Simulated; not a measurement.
System: rock-salt RbF. Method: revPBE (plane waves, PAW).

Run with plane-wave cutoff 520 eV, 10×10×10 k mesh, Fermi–Dirac smearing 0.01 eV, scalar-relativistic PAW data made under PBE.

Energies at three volumes about the minimum:

```json
[
 {"V (Å³/atom)": "25.038", "E − E_lowest (meV/atom)": "0.64"},
 {"V (Å³/atom)": "25.549", "E − E_lowest (meV/atom)": "0.00"},
 {"V (Å³/atom)": "26.060", "E − E_lowest (meV/atom)": "0.59"}
]
```

**Question.** Fit a parabola by hand: where is the minimum, what lattice constant follows, and what is the bulk modulus?

**Answer.** Slopes: (0.00 − 0.64)/(25.549 − 25.038) = -1.252 and (0.59 − 0.00)/(26.060 − 25.549) = 1.155 meV/Å³. Curvature E″ = 2 × (1.155 − (-1.252))/(26.060 − 25.038) = 4.710 meV/Å⁶. From the middle of the first interval, the slope vanishes at V0 = 25.2935 − (-1.252)/4.710 = 25.559 Å³/atom. B = V0 E″ = 25.559 × 4.710 meV/Å³ × 0.1602 GPa per meV/Å³ = 19.3 GPa. With 8 atoms in the cube, a = (8 × 25.559)^(1/3) = 5.891 Å. The full Birch–Murnaghan fit to all volumes gives V0 = 25.549 Å³/atom and B0 = 19.3 GPa.

Measured, for comparison: bulk modulus 30.1 GPa (4 K, zero-point motion not removed; as tabulated in Doll and Stoll (1998), arXiv:cond-mat/9801031). Computed (rounded) less measured: bulk modulus -36 %.

Note: the cell is over a tenth larger than the published one: the level's own overestimate first of all, though another phase or state, or a fault of the published cell, is possible.
